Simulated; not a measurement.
**How well does each level of theory give the lattice parameter c of 1T (CdI2-type) PtS2?**

Reference value: 5.036 Å (measured, temperature not stated, zero-point anharmonic expansion removed (computed with revB86b-DF2); no thermal correction; as tabulated in Björkman (2014), arXiv:1406.2436).

Task: Put these levels in order of the lattice parameter c that they give for 1T (CdI2-type) PtS2, smallest first: HSE06, LDA, PBE+SOC, PBE-D3(BJ), r²SCAN+SOC.

Result: LDA (4.534 Å), PBE-D3(BJ) (4.657 Å), r²SCAN+SOC (5.632 Å), HSE06 (6.402 Å), PBE+SOC (6.478 Å)

Differences against the reference: LDA -9.97 %, PBE+SOC +29 %, PBE-D3(BJ) -7.53 %, r²SCAN+SOC +11.8 %, HSE06 +27 %.

The reference has its zero-point expansion removed but no thermal correction, while the calculations are for a static lattice, so the differences are not the levels' errors alone. Density-functional levels without +SOC have no spin–orbit coupling. PBE+SOC, HSE06, r²SCAN+SOC, LDA: the cell comes from a level without a dispersion term, which matters for the spacing of layers, chains or molecules. Cutoffs and k meshes differ between the levels. The program's density-functional and Hartree–Fock values are scalar-relativistic unless marked +SOC, with PAW data made under PBE.

Differences are worked out from the printed values.
